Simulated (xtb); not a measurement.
xtb input (GFN1-xTB):

```bash
xtb mol.xyz --gfn 1 --sp --chrg 0 --uhf 1
```
mol.xyz:
```
5

C      0.03001831     0.38890657     0.00079542
C      1.23978496    -0.08731897    -0.00655119
F     -1.07186953    -0.39122524     0.00452518
H     -0.22543144     1.44614772     0.00468087
H      2.25343763     0.26535385    -0.01087281
```

Output:

```
-----------------------------------------------------------
     |                   =====================                   |
     |                           x T B                           |
     |                   =====================                   |
     |                         S. Grimme                         |
     |          Mulliken Center for Theoretical Chemistry        |
     |                    University of Bonn                     |
      -----------------------------------------------------------

   xtb is free software: you can redistribute it and/or modify it under
   the terms of the GNU Lesser General Public License as published by
   the Free Software Foundation, either version 3 of the License, or
   (at your option) any later version.

   xtb is distributed in the hope that it will be useful,
   but WITHOUT ANY WARRANTY; without even the implied warranty of
   MERCHANTABILITY or FITNESS FOR A PARTICULAR PURPOSE.  See the
   GNU Lesser General Public License for more details.

   Cite this work as:
   * C. Bannwarth, E. Caldeweyher, S. Ehlert, A. Hansen, P. Pracht,
     J. Seibert, S. Spicher, S. Grimme, WIREs Comput. Mol. Sci., 2020, 11,
     e01493. DOI: 10.1002/wcms.1493

   for GFN2-xTB:
   * C. Bannwarth, S. Ehlert and S. Grimme., J. Chem. Theory Comput., 2019,
     15, 1652-1671. DOI: 10.1021/acs.jctc.8b01176
   for GFN1-xTB:
   * S. Grimme, C. Bannwarth, P. Shushkov, J. Chem. Theory Comput., 2017,
     13, 1989-2009. DOI: 10.1021/acs.jctc.7b00118
   for GFN0-xTB:
   * P. Pracht, E. Caldeweyher, S. Ehlert, S. Grimme, ChemRxiv, 2019, preprint.
     DOI: 10.26434/chemrxiv.8326202.v1
   for GFN-FF:
   * S. Spicher and S. Grimme, Angew. Chem. Int. Ed., 2020, 59, 15665-15673.
     DOI: 10.1002/anie.202004239

   for ALPB and GBSA implicit solvation:
   * S. Ehlert, M. Stahn, S. Spicher, S. Grimme, J. Chem. Theory Comput.,
     2021, 17, 4250-4261. DOI: 10.1021/acs.jctc.1c00471

   for ddCOSMO and CPCM-X implicit solvation:
   * M. Stahn, S. Ehlert, S. Grimme, J. Phys. Chem. A,
     2023, XX, XXXX-XXXX. DOI: 10.1021/acs.jpca.3c04382

   for DFT-D4:
   * E. Caldeweyher, C. Bannwarth and S. Grimme, J. Chem. Phys., 2017,
     147, 034112. DOI: 10.1063/1.4993215
   * E. Caldeweyher, S. Ehlert, A. Hansen, H. Neugebauer, S. Spicher,
     C. Bannwarth and S. Grimme, J. Chem. Phys., 2019, 150, 154122.
     DOI: 10.1063/1.5090222
   * E. Caldeweyher, J.-M. Mewes, S. Ehlert and S. Grimme, Phys. Chem. Chem. Phys.
     2020, 22, 8499-8512. DOI: 10.1039/D0CP00502A

   for sTDA-xTB:
   * S. Grimme and C. Bannwarth, J. Chem. Phys., 2016, 145, 054103.
     DOI: 10.1063/1.4959605

   in the mass-spec context:
   * V. Asgeirsson, C. Bauer and S. Grimme, Chem. Sci., 2017, 8, 4879.
     DOI: 10.1039/c7sc00601b
   * J. Koopman and S. Grimme, ACS Omega 2019, 4, 12, 15120-15133.
     DOI: 10.1021/acsomega.9b02011

   for metadynamics refer to:
   * S. Grimme, J. Chem. Theory Comput., 2019, 155, 2847-2862
     DOI: 10.1021/acs.jctc.9b00143

   for SPH calculations refer to:
   * S. Spicher and S. Grimme, J. Chem. Theory Comput., 2021, 17, 1701-1714
     DOI: 10.1021/acs.jctc.0c01306

   for ONIOM refer to:
   * C. Plett, A. Katbashev, S. Ehlert, S. Grimme, M. Bursch,
     Phys. Chem. Chem. Phys., 2023, 25, 17860-17868. DOI: 10.1039/D3CP02178E

   for DIPRO refer to:
   * J. Kohn, N. Gildemeister, S. Grimme, D. Fazzi, A. Hansen,
     J. Chem. Phys., 2023, just accepted.

   for PTB refer to:
   * S. Grimme, M. Mueller, A. Hansen, J. Chem. Phys., 2023, 158, 124111.
     DOI: 10.1063/5.0137838

   with help from (in alphabetical order)
   P. Atkinson, C. Bannwarth, F. Bohle, G. Brandenburg, E. Caldeweyher
   M. Checinski, S. Dohm, S. Ehlert, S. Ehrlich, I. Gerasimov, C. Hölzer
   A. Katbashev, J. Kohn, J. Koopman, C. Lavigne, S. Lehtola, F. März, M. Müller,
   F. Musil, H. Neugebauer, J. Pisarek, C. Plett, P. Pracht, F. Pultar,
   J. Seibert, P. Shushkov, S. Spicher, M. Stahn, M. Steiner, T. Strunk,
   J. Stückrath, T. Rose, and J. Unsleber

   ID    Z sym.   atoms
    1    6 C      1, 2
    2    9 F      3
    3    1 H      4, 5

           -------------------------------------------------
          |                Calculation Setup                |
           -------------------------------------------------

           -------------------------------------------------
          |                 G F N 1 - x T B                 |
           -------------------------------------------------

        Reference                      10.1021/acs.jctc.7b00118
      * Hamiltonian:
        H0-scaling (s, p, d)           1.850000    2.250000    2.000000
        zeta-weighting                 0.000000
      * Dispersion:
        s8                             2.400000
        a1                             0.630000
        a2                             5.000000
        s9                             0.000000
      * Repulsion:
        kExp                           1.500000
        rExp                           1.000000
      * Coulomb:
        alpha                          2.000000
        third order                    atomic
        anisotropic                    false
      * Halogen bond correction:
        rad-scale                      1.300000
        damping                        0.440000

          ...................................................
          :                      SETUP                      :
          :.................................................:
          :  # basis functions                  16          :
          :  # atomic orbitals                  16          :
          :  # shells                           10          :
          :  # electrons                        17          :
          :  # halogen bonds                     0          :
          :  max. iterations                   250          :
          :  Hamiltonian                  GFN1-xTB          :
          :  restarted?                      false          :
          :  GBSA solvation                  false          :
          :  PC potential                    false          :
          :  electronic temp.          300.0000000     K    :
          :  accuracy                    1.0000000          :
          :  -> integral cutoff          0.2500000E+02      :
          :  -> integral neglect         0.1000000E-07      :
          :  -> SCF convergence          0.1000000E-05 Eh   :
          :  -> wf. convergence          0.2000000E-04 e    :
          :  Broyden damping             0.4000000          :
          :  net charge                          0          :
          :  unpaired electrons                  1          :
          ...................................................

 iter      E             dE          RMSdq      gap      omega  full diag
   1    -10.3806366 -0.103806E+02  0.826E+00    4.38       0.0  T
   2    -10.4017615 -0.211249E-01  0.488E+00    3.83       1.0  T
   3    -10.4003718  0.138969E-02  0.158E+00    4.09       1.0  T
   4    -10.4033776 -0.300576E-02  0.176E-01    3.89       1.0  T
   5    -10.4034743 -0.967036E-04  0.433E-02    3.92       1.0  T
   6    -10.4034795 -0.520798E-05  0.619E-03    3.92       7.2  T
   7    -10.4034796 -0.145972E-06  0.299E-03    3.92      15.0  T
   8    -10.4034797 -0.308732E-07  0.807E-05    3.92     553.9  T
   9    -10.4034797 -0.850875E-11  0.305E-05    3.92    1467.1  T

   *** convergence criteria satisfied after 9 iterations ***

         #    Occupation            Energy/Eh            Energy/eV
      -------------------------------------------------------------
         1        2.0000           -0.8603512             -23.4113
       ...           ...                  ...                  ...
         3        2.0000           -0.6196407             -16.8613
         4        2.0000           -0.5985591             -16.2876
         5        2.0000           -0.5737874             -15.6136
         6        2.0000           -0.5644551             -15.3596
         7        2.0000           -0.5168750             -14.0649
         8        2.0000           -0.4563290             -12.4173
         9        1.0000           -0.3914315             -10.6514 (HOMO)
        10                         -0.2474090              -6.7323 (LUMO)
        11                         -0.1217863              -3.3140
        12                         -0.1065130              -2.8984
        13                         -0.0079345              -0.2159
        14                          0.2758671               7.5067
       ...                                ...                  ...
        16                          0.7097142              19.3123
      -------------------------------------------------------------
                  HL-Gap            0.1440225 Eh            3.9191 eV
             Fermi-level           -0.3716503 Eh          -10.1131 eV

 SCC (total)                   0 d,  0 h,  0 min,  0.005 sec
 SCC setup                      ...        0 min,  0.000 sec (  1.762%)
 Dispersion                     ...        0 min,  0.000 sec (  0.672%)
 classical contributions        ...        0 min,  0.000 sec (  0.313%)
 integral evaluation            ...        0 min,  0.002 sec ( 30.178%)
 iterations                     ...        0 min,  0.002 sec ( 30.253%)
 molecular gradient             ...        0 min,  0.002 sec ( 33.381%)
 printout                       ...        0 min,  0.000 sec (  3.173%)

         :::::::::::::::::::::::::::::::::::::::::::::::::::::
         ::                     SUMMARY                     ::
         :::::::::::::::::::::::::::::::::::::::::::::::::::::
         :: total energy             -10.303114039454 Eh    ::
         :: gradient norm              0.020508892789 Eh/a0 ::
         :: HOMO-LUMO gap              3.919052032059 eV    ::
         ::.................................................::
         :: SCC energy               -10.403479661523 Eh    ::
         :: -> electrostatic           0.017335060000 Eh    ::
         :: repulsion energy           0.101113956560 Eh    ::
         :: dispersion energy         -0.000748334491 Eh    ::
         :: halogen bond corr.         0.000000000000 Eh    ::
         :: add. restraining           0.000000000000 Eh    ::
         :: total charge              -0.000000000000 e     ::
         :::::::::::::::::::::::::::::::::::::::::::::::::::::

           -------------------------------------------------
          |                Property Printout                |
           -------------------------------------------------

    * Orbital Energies and Occupations

         #    Occupation            Energy/Eh            Energy/eV
      -------------------------------------------------------------
         1        2.0000           -0.8603512             -23.4113
         2        2.0000           -0.6688806             -18.2012
         3        2.0000           -0.6196407             -16.8613
         4        2.0000           -0.5985591             -16.2876
         5        2.0000           -0.5737874             -15.6136
         6        2.0000           -0.5644551             -15.3596
         7        2.0000           -0.5168750             -14.0649
         8        2.0000           -0.4563290             -12.4173
         9        1.0000           -0.3914315             -10.6514 (HOMO)
        10                         -0.2474090              -6.7323 (LUMO)
        11                         -0.1217863              -3.3140
        12                         -0.1065130              -2.8984
        13                         -0.0079345              -0.2159
        14                          0.2758671               7.5067
        15                          0.3368512               9.1662
        16                          0.7097142              19.3123
      -------------------------------------------------------------
Note: The following floating-point exceptions are signalling: IEEE_DENORMAL
normal termination of xtb
                  HL-Gap            0.1440225 Eh            3.9191 eV
             Fermi-level           -0.3716503 Eh          -10.1131 eV

  Mulliken/CM5 charges         n(s)   n(p)   n(d)
     1C     0.22934  0.19671   1.026  2.744  0.000
     2C    -0.10634 -0.15825   1.155  2.951  0.000
     3F    -0.24518 -0.26971   1.829  5.416  0.000
     4H     0.05871  0.11496   0.941  0.000  0.000
     5H     0.06346  0.11628   0.937  0.000  0.000

Wiberg/Mayer (AO) data.
largest (>0.10) Wiberg bond orders for each atom

 ---------------------------------------------------------------------------
     #   Z sym  total        # sym  WBO       # sym  WBO       # sym  WBO
 ---------------------------------------------------------------------------
     1   6 C    3.879 --     2 C    2.029     3 F    0.936     4 H    0.911
     2   6 C    3.196 --     1 C    2.029     5 H    0.986     3 F    0.114
     3   9 F    1.084 --     1 C    0.936     2 C    0.114
     4   1 H    1.003 --     1 C    0.911
     5   1 H    1.004 --     2 C    0.986
 ---------------------------------------------------------------------------

Topologies differ in total number of bonds
Writing topology from bond orders to xtbtopo.mol

 dipole moment from electron density (au)
     X       Y       Z
   0.4889   0.7451  -0.0007  total (Debye):    2.265

           -------------------------------------------------
          | TOTAL ENERGY              -10.303114039454 Eh   |
          | GRADIENT NORM               0.020508892789 Eh/α |
          | HOMO-LUMO GAP               3.919052032059 eV   |
           -------------------------------------------------

------------------------------------------------------------------------
------------------------------------------------------------------------
 total:
 SCF:
```
